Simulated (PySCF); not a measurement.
# C₃H₄: fields and orbitals

Aim: take C₃H₄ and localise its valence orbitals, see where an electron leaves and enters and compute its lowest excited states.

Method: levels as typed in each script, gas phase, geometry from GFN2-xTB; program: PySCF 2.14.0.

## 1. The system as given

SMILES `C=C=C`, 7 atoms, charge 0, spin multiplicity 1.

Bond lengths: C1–C2 1.293 Å, C1–H4 1.078 Å, C1–H5 1.078 Å, C2–C3 1.294 Å, C3–H6 1.078 Å, C3–H7 1.078 Å. Angles: C2–C1–H4 121.8°, C2–C1–H5 121.8°, H4–C1–H5 116.5°, C1–C2–C3 180.0°, C2–C3–H6 121.7°, C2–C3–H7 121.8°, H6–C3–H7 116.5°.

Geometry (Å):

```xyz
7
charge 0, multiplicity 1
C    -1.29347    0.00011   -0.00009
C    -0.00002   -0.00029    0.00018
C     1.29348    0.00010   -0.00009
H    -1.86083    0.64814    0.64839
H    -1.86083   -0.64794   -0.64842
H     1.86085   -0.64848    0.64783
H     1.86084    0.64872   -0.64786
```

## 2. Localised orbitals (M06-2X/def2-svpd)

Input file input.py:

```python
import numpy as np
from pyscf import gto, scf, dft, lo
from pyscf.data.elements import chemcore

def solve(mol, dm0=None, hcore=None):
    mf = (dft.UKS if mol.spin else dft.RKS)(mol, xc='m062x')
    mf.grids.level = 3
    mf = mf.density_fit(auxbasis='def2-universal-jkfit')
    mf.conv_tol, mf.max_cycle = 1e-8, 80
    if hcore is not None:
        mf.get_hcore = lambda *args: hcore
    mf.kernel(dm0)
    if not mf.converged:
        mf = mf.newton().run(mf.mo_coeff, mf.mo_occ, max_cycle=30)
    assert mf.converged, 'SCF not converged'
    return mf

mol = gto.M(atom='''
C     -1.29347     0.00011    -0.00009
C     -0.00002    -0.00029     0.00018
C      1.29348     0.00010    -0.00009
H     -1.86083     0.64814     0.64839
H     -1.86083    -0.64794    -0.64842
H      1.86085    -0.64848     0.64783
H      1.86084     0.64872    -0.64786
''', basis='def2-svpd', charge=0, spin=0, verbose=4)
mf = solve(mol)
occ_all = mf.mo_coeff[:, mf.mo_occ > 0]
occ = occ_all[:, chemcore(mol):]
pm = lo.PM(mol, occ, pop_method='meta_lowdin')
loc = pm.kernel()
for _ in range(5):
    new, stable = pm.stability_jacobi(return_status=True)
    if stable:
        break
    loc = pm.kernel(new)
fock, s = mf.get_fock(), mf.get_ovlp()
ortho = lo.orth_ao(mol, 'meta_lowdin')
labels = mol.ao_labels(fmt=None)
vir = loc[:, :0]
both = np.hstack([loc, vir])
p = (ortho.T @ s @ both) ** 2
pop = np.array([p[[l[0] == a for l in labels]].sum(0) for a in range(mol.natm)])
spd = np.array([[p[[l[0] == a and l[2][-1] == k for l in labels]].sum(0) for k in 'spd'] for a in range(mol.natm)])
eps = np.einsum('pi,pq,qi->i', both, fock, both)
for i in np.argsort(eps):
    top = np.argsort(-pop[:, i])[:3]
    print('%3d %s %9.4f Eh ' % (i + 1, 'occ' if i < loc.shape[1] else 'vir', eps[i]), '  '.join('%s%d %.3f' % (mol.atom_symbol(a), a + 1, pop[a, i]) for a in top))
np.savez('result.npz', c=both, nocc=loc.shape[1], pop=pop, spd=spd, eps=eps, e=mf.e_tot)
```

Launch:

```console
$ OMP_NUM_THREADS=1 python input.py
```

What it wrote:

```text
[ENV] PYSCF_TMPDIR <dir>
[ENV] PYSCF_MAX_MEMORY 1375
[INPUT] verbose = 4
[INPUT] num. atoms = 7
[INPUT] num. electrons = 22
[INPUT] charge = 0
[INPUT] spin (= nelec alpha-beta = 2S) = 0
[INPUT] symmetry False subgroup None
[INPUT] Mole.unit = angstrom
[INPUT] Symbol           X                Y                Z      unit          X                Y                Z       unit  Magmom
[INPUT]  1 C     -1.293470000000   0.000110000000  -0.000090000000 AA   -2.444304050341   0.000207869874  -0.000170075351 Bohr   0.0
[INPUT]  2 C     -0.000020000000  -0.000290000000   0.000180000000 AA   -0.000037794522  -0.000548020576   0.000340150702 Bohr   0.0
[INPUT]  3 C      1.293480000000   0.000100000000  -0.000090000000 AA    2.444322947602   0.000188972612  -0.000170075351 Bohr   0.0
[INPUT]  4 H     -1.860830000000   0.648140000000   0.648390000000 AA   -3.516459064374   1.224807090376   1.225279521907 Bohr   0.0
[INPUT]  5 H     -1.860830000000  -0.647940000000  -0.648420000000 AA   -3.516459064374  -1.224429145151  -1.225336213690 Bohr   0.0
[INPUT]  6 H      1.860850000000  -0.648480000000   0.647830000000 AA    3.516496858897  -1.225449597258   1.224221275277 Bohr   0.0
[INPUT]  7 H      1.860840000000   0.648720000000  -0.647860000000 AA    3.516477961636   1.225903131528  -1.224277967061 Bohr   0.0

nuclear repulsion = 59.7035272177924
number of shells = 40
number of NR pGTOs = 130
number of NR cGTOs = 92
basis = def2-svpd
ecp = {}

******** <class 'pyscf.df.df_jk.DFRKS'> ********
method = DFRKS
initial guess = minao
damping factor = 0
level_shift factor = 0
DIIS = <class 'pyscf.scf.diis.CDIIS'>
diis_start_cycle = 1
diis_space = 8
diis_damp = 0
SCF conv_tol = 1e-08
SCF conv_tol_grad = None
SCF max_cycles = 80
direct_scf = False
XC library pyscf.dft.libxc version 7.0.0
    S. Lehtola, C. Steigemann, M. J.T. Oliveira, and M. A.L. Marques.,  SoftwareX 7, 1–5 (2018)
XC functionals = m062x
    Y. Zhao and D. G. Truhlar.,  Theor. Chem. Acc. 120, 215 (2008)
    Y. Zhao and D. G. Truhlar.,  Theor. Chem. Acc. 120, 215 (2008)
radial grids:
    Treutler-Ahlrichs [JCP 102, 346 (1995); DOI:10.1063/1.469408] (M4) radial grids

becke partition: Becke, JCP 88, 2547 (1988); DOI:10.1063/1.454033
pruning grids: <function nwchem_prune at 0x7605f8463600>
grids dens level: 3
symmetrized grids: False
atomic radii adjust function: <function treutler_atomic_radii_adjust at 0x7605f8463ba0>
small_rho_cutoff = 0
Set gradient conv threshold to 0.0001
Initial guess from minao.
tot grids = 81592
******** <class 'pyscf.df.df.DF'> ********
auxbasis = def2-universal-jkfit
init E= -116.885775349274
  HOMO = -0.301931391890451  LUMO = -0.0308902770831311  gap/eV = 7.37540
cycle= 1 E= -116.4974204341  delta_E= 0.388  |g|= 0.199  |ddm|= 4.76
  HOMO = -0.308411256084124  LUMO = 0.0419275654502074  gap/eV = 9.53320
cycle= 2 E= -116.506802330912  delta_E= -0.00938  |g|= 0.106  |ddm|= 0.557
  HOMO = -0.333684826243159  LUMO = 0.0386329041969433  gap/eV = 10.13128
cycle= 3 E= -116.509728550479  delta_E= -0.00293  |g|= 0.0208  |ddm|= 0.18
  HOMO = -0.330138621827028  LUMO = 0.0392654629947407  gap/eV = 10.05200
cycle= 4 E= -116.509842647397  delta_E= -0.000114  |g|= 0.00772  |ddm|= 0.077
  HOMO = -0.329368136544744  LUMO = 0.0393384530770002  gap/eV = 10.03302
cycle= 5 E= -116.509856723976  delta_E= -1.41e-05  |g|= 0.00129  |ddm|= 0.0143
  HOMO = -0.329555611273608  LUMO = 0.0393163148721696  gap/eV = 10.03752
cycle= 6 E= -116.509857394705  delta_E= -6.71e-07  |g|= 0.000283  |ddm|= 0.00565
  HOMO = -0.329532819560191  LUMO = 0.0393167863584312  gap/eV = 10.03691
cycle= 7 E= -116.509857423013  delta_E= -2.83e-08  |g|= 6.1e-05  |ddm|= 0.000754
  HOMO = -0.329532734207612  LUMO = 0.0393166053763858  gap/eV = 10.03690
cycle= 8 E= -116.509857424222  delta_E= -1.21e-09  |g|= 6.69e-06  |ddm|= 0.000173
  HOMO = -0.329532354125609  LUMO = 0.0393165841987395  gap/eV = 10.03689
Extra cycle  E= -116.509857424221  delta_E= 1.71e-13  |g|= 6.49e-06  |ddm|= 2.07e-05
converged SCF energy = -116.509857424221

******** <class 'pyscf.lo.pipek.PipekMezey'> ********
conv_tol = 1e-06
conv_tol_grad = None
max_cycle = 100
max_stepsize = 0.05
max_iters = 20
kf_interval = 5
kf_trust_region = 5
ah_start_tol = 1000000000.0
ah_start_cycle = 1
ah_level_shift = 0
ah_conv_tol = 1e-12
ah_lindep = 1e-14
ah_max_cycle = 40
ah_trust_region = 3
init_guess = atomic
algorithm = ciah
pop_method = meta_lowdin
exponent = 2
Set conv_tol_grad to 0.000316228
Init f(x)= 2.8680095793386  |g|= 0.607435
macro= 1  f(x)= 3.286691948213  delta_f= 0.418682  |g|= 0.505666  3 KF 21 Hx
macro= 2  f(x)= 3.3250049750196  delta_f= 0.038313  |g|= 0.000407521  4 KF 13 Hx
macro= 3  f(x)= 3.3250049777886  delta_f= 2.76895e-09  |g|= 9.09633e-05  1 KF 2 Hx
macro X = 3  f(x)= 3.3250049777886  |g|= 9.09633e-05  6 intor 8 KF 36 Hx
Rotating orbital pair (6,5) by 0.25 Pi. delta_f= 0.11566254313584
Rotating orbital pair (7,4) by 0.25 Pi. delta_f= 0.1156618123941
Rotating orbital pair (5,3) by 0.25 Pi. delta_f= 0.17443717317176
Rotating orbital pair (7,2) by 0.25 Pi. delta_f= 0.17443212515643

******** <class 'pyscf.lo.pipek.PipekMezey'> ********
conv_tol = 1e-06
conv_tol_grad = None
max_cycle = 100
max_stepsize = 0.05
max_iters = 20
kf_interval = 5
kf_trust_region = 5
ah_start_tol = 1000000000.0
ah_start_cycle = 1
ah_level_shift = 0
ah_conv_tol = 1e-12
ah_lindep = 1e-14
ah_max_cycle = 40
ah_trust_region = 3
init_guess = atomic
algorithm = ciah
pop_method = meta_lowdin
exponent = 2
Set conv_tol_grad to 0.000316228
Init f(x)= 3.9051986316467  |g|= 0.476319
macro= 1  f(x)= 3.9375397139078  delta_f= 0.0323411  |g|= 0.476319  1 KF 3 Hx
macro= 2  f(x)= 3.9375685826726  delta_f= 2.88688e-05  |g|= 0.0143673  1 KF 3 Hx
macro= 3  f(x)= 3.9375685826726  delta_f= 5.77316e-15  |g|= 3.89613e-06  1 KF 1 Hx
macro X = 3  f(x)= 3.9375685826726  |g|= 3.89613e-06  6 intor 3 KF 7 Hx
PipekMezey is stable in the Jacobi stability analysis
  1 occ   -0.7437 Eh  C2 0.515  C1 0.481  C3 0.001
  2 occ   -0.7437 Eh  C2 0.515  C3 0.481  C1 0.001
  4 occ   -0.5745 Eh  C3 0.555  H7 0.428  C2 0.010
  8 occ   -0.5745 Eh  C1 0.555  H5 0.428  C2 0.010
  3 occ   -0.5745 Eh  C1 0.555  H4 0.428  C2 0.010
  6 occ   -0.5744 Eh  C3 0.555  H6 0.428  C2 0.010
  5 occ   -0.3500 Eh  C1 0.535  C2 0.452  H6 0.004
  7 occ   -0.3499 Eh  C3 0.535  C2 0.452  H4 0.004
```

It took 9.2 s on 1 thread of Intel Xeon Platinum 8488C (Sapphire Rapids), shared host; peak memory 0.43 GiB.

## 3. Post-processing

Pipek–Mezey orbitals, occupied:

- σ bond C2–C1 (C2 52 %, C1 48 %; −20.2 eV)
- σ bond C2–C3 (C2 52 %, C3 48 %; −20.2 eV)
- σ bond C3–H7 (C3 56 %, H7 43 %; −15.6 eV)
- σ bond C1–H5 (C1 56 %, H5 43 %; −15.6 eV)
- σ bond C1–H4 (C1 56 %, H4 43 %; −15.6 eV)
- σ bond C3–H6 (C3 56 %, H6 43 %; −15.6 eV)
- π bond C1–C2 (C1 54 %, C2 45 %; −9.5 eV)
- π bond C3–C2 (C3 54 %, C2 45 %; −9.5 eV)

[end of part 1 of 3]
